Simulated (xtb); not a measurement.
xtb input (GFN2-xTB):

```bash
xtb mol.xyz --gfn 2 --ohess tight --chrg -1 --uhf 1
```
mol.xyz:
```
4

C     -0.02439934    -0.04009535     0.01438584
O      1.19542102    -0.17752016     0.03087859
H     -0.74505091    -0.77588879    -0.00341901
H     -0.39944857     1.03437343    -0.00367375
```

Output:

```
-----------------------------------------------------------
     |                   =====================                   |
     |                           x T B                           |
     |                   =====================                   |
     |                         S. Grimme                         |
     |          Mulliken Center for Theoretical Chemistry        |
     |                    University of Bonn                     |
      -----------------------------------------------------------

   xtb is free software: you can redistribute it and/or modify it under
   the terms of the GNU Lesser General Public License as published by
   the Free Software Foundation, either version 3 of the License, or
   (at your option) any later version.

   xtb is distributed in the hope that it will be useful,
   but WITHOUT ANY WARRANTY; without even the implied warranty of
   MERCHANTABILITY or FITNESS FOR A PARTICULAR PURPOSE.  See the
   GNU Lesser General Public License for more details.

   Cite this work as:
   * C. Bannwarth, E. Caldeweyher, S. Ehlert, A. Hansen, P. Pracht,
     J. Seibert, S. Spicher, S. Grimme, WIREs Comput. Mol. Sci., 2020, 11,
     e01493. DOI: 10.1002/wcms.1493

   for GFN2-xTB:
   * C. Bannwarth, S. Ehlert and S. Grimme., J. Chem. Theory Comput., 2019,
     15, 1652-1671. DOI: 10.1021/acs.jctc.8b01176
   for GFN1-xTB:
   * S. Grimme, C. Bannwarth, P. Shushkov, J. Chem. Theory Comput., 2017,
     13, 1989-2009. DOI: 10.1021/acs.jctc.7b00118
   for GFN0-xTB:
   * P. Pracht, E. Caldeweyher, S. Ehlert, S. Grimme, ChemRxiv, 2019, preprint.
     DOI: 10.26434/chemrxiv.8326202.v1
   for GFN-FF:
   * S. Spicher and S. Grimme, Angew. Chem. Int. Ed., 2020, 59, 15665-15673.
     DOI: 10.1002/anie.202004239

   for ALPB and GBSA implicit solvation:
   * S. Ehlert, M. Stahn, S. Spicher, S. Grimme, J. Chem. Theory Comput.,
     2021, 17, 4250-4261. DOI: 10.1021/acs.jctc.1c00471

   for ddCOSMO and CPCM-X implicit solvation:
   * M. Stahn, S. Ehlert, S. Grimme, J. Phys. Chem. A,
     2023, XX, XXXX-XXXX. DOI: 10.1021/acs.jpca.3c04382

   for DFT-D4:
   * E. Caldeweyher, C. Bannwarth and S. Grimme, J. Chem. Phys., 2017,
     147, 034112. DOI: 10.1063/1.4993215
   * E. Caldeweyher, S. Ehlert, A. Hansen, H. Neugebauer, S. Spicher,
     C. Bannwarth and S. Grimme, J. Chem. Phys., 2019, 150, 154122.
     DOI: 10.1063/1.5090222
   * E. Caldeweyher, J.-M. Mewes, S. Ehlert and S. Grimme, Phys. Chem. Chem. Phys.
     2020, 22, 8499-8512. DOI: 10.1039/D0CP00502A

   for sTDA-xTB:
   * S. Grimme and C. Bannwarth, J. Chem. Phys., 2016, 145, 054103.
     DOI: 10.1063/1.4959605

   in the mass-spec context:
   * V. Asgeirsson, C. Bauer and S. Grimme, Chem. Sci., 2017, 8, 4879.
[...]

Topologies differ in total number of bonds
Writing topology from bond orders to xtbtopo.mol

molecular dipole:
                 x           y           z       tot (Debye)
 q only:       -1.307       0.214      -0.044
   full:       -1.633       0.273      -0.060       4.212
molecular quadrupole (traceless):
                xx          xy          yy          xz          yz          zz
Molecule has the following symmetry elements: (C2) 2*(sigma)
It seems to be the C2v point group
 q only:       -3.904       0.896       1.141      -0.183       0.032       2.763
  q+dip:       -4.897       1.264       2.180      -0.204       0.035       2.717
   full:       -4.722       1.190       1.958      -0.203       0.035       2.765

           -------------------------------------------------
          |                Geometry Summary                 |
           -------------------------------------------------

      molecular mass/u    :       30.0260223
   center of mass at/Å    :        0.6248792      -0.1013343       0.0252669
  moments of inertia/u·Å² :        0.1755541E+01   0.1522419E+02   0.1697932E+02
rotational constants/cm⁻¹ :        0.9602529E+01   0.1107293E+01   0.9928331E+00

           -------------------------------------------------
          |               Frequency Printout                |
           -------------------------------------------------
 projected vibrational frequencies (cm⁻¹)
eigval :       -0.00    -0.00    -0.00     0.00     0.00     0.00
eigval :     -600.77  1077.78  1379.22  1473.78  2577.64  2729.82
 reduced masses (amu)
   1: 12.09   2: 11.17   3: 10.15   4: 14.46   5: 12.71   6:  2.55   7:  4.11   8:  4.16
   9: 11.06  10:  4.33  11:  2.04  12:  1.24
 IR intensities (km·mol⁻¹)
   1: 12.55   2: 23.41   3: 17.73   4: 25.92   5: 24.80   6:  0.20   7: 13.55   8: 43.50
   9: 34.83  10:196.32  11:676.08  12:284.85
 Raman intensities (Ä⁴*amu⁻¹)
   1:  0.00   2:  0.00   3:  0.00   4:  0.00   5:  0.00   6:  0.00   7:  0.00   8:  0.00
   9:  0.00  10:  0.00  11:  0.00  12:  0.00
 output can be read by thermo (or use thermo option).
 writing <g98.out> molden fake output.
 recommended (thermochemical) frequency scaling factor: 1.0
           -------------------------------------------------
          |             Thermodynamic Functions             |
           -------------------------------------------------

c2v symmetry found (for desy threshold:  0.10E+00) used in thermo

          ...................................................
          :                      SETUP                      :
          :.................................................:
          :  # frequencies                           5      :
          :  # imaginary freq.                       1      :
          :  linear?                             false      :
          :  only rotor calc.                    false      :
          :  symmetry                              c2v      :
          :  rotational number                       2      :
          :  scaling factor                  1.0000000      :
          :  rotor cutoff                   50.0000000 cm⁻¹ :
          :  imag. cutoff                  -20.0000000 cm⁻¹ :
          :.................................................:

    mode    ω/cm⁻¹     T·S(HO)/kcal·mol⁻¹    T·S(FR)/kcal·mol⁻¹   T·S(vib)
   ------------------------------------------------------------------------
   ------------------------------------------------------------------------

   temp. (K)  partition function   enthalpy   heat capacity  entropy
                                   cal/mol     cal/K/mol   cal/K/mol   J/K/mol
 298.15  VIB   1.01                   25.639      0.497      0.101
         ROT   814.                  888.752      2.981     16.299
         INT   820.                  914.392      3.478     16.400
         TR   0.159E+27             1481.254      4.968     36.115
         TOT                        2395.6456     8.4461    52.5152   219.7235

       T/K    H(0)-H(T)+PV         H(T)/Eh          T*S/Eh         G(T)/Eh
   ------------------------------------------------------------------------
    298.15    0.381770E-02    0.248640E-01    0.249517E-01   -0.876835E-04
   ------------------------------------------------------------------------

         :::::::::::::::::::::::::::::::::::::::::::::::::::::
         ::                  THERMODYNAMIC                  ::
         :::::::::::::::::::::::::::::::::::::::::::::::::::::
         :: total free energy          -7.300976724549 Eh   ::
         ::.................................................::
Note: The following floating-point exceptions are signalling: IEEE_DENORMAL
normal termination of xtb
         :: total energy               -7.300889041039 Eh   ::
         :: zero point energy           0.021046270417 Eh   ::
         :: G(RRHO) w/o ZPVE           -0.021133953927 Eh   ::
         :: G(RRHO) contrib.           -0.000087683510 Eh   ::
         :::::::::::::::::::::::::::::::::::::::::::::::::::::
imag cut-off (cm-1) :    5.00
 found            1  significant imaginary frequency
 writing imag mode distorted coords to xtbhess.xyz
 for further optimization.

optimized geometry written to: xtbopt.xyz

           -------------------------------------------------
          | TOTAL ENERGY               -7.300889041039 Eh   |
          | TOTAL ENTHALPY             -7.276025066429 Eh   |
          | TOTAL FREE ENERGY          -7.300976724549 Eh   |
          | GRADIENT NORM               0.000816794888 Eh/α |
          | HOMO-LUMO GAP               8.575898722630 eV   |
           -------------------------------------------------

------------------------------------------------------------------------
------------------------------------------------------------------------
 total:
 SCF:
 ANC optimizer:
 analytical hessian:
```
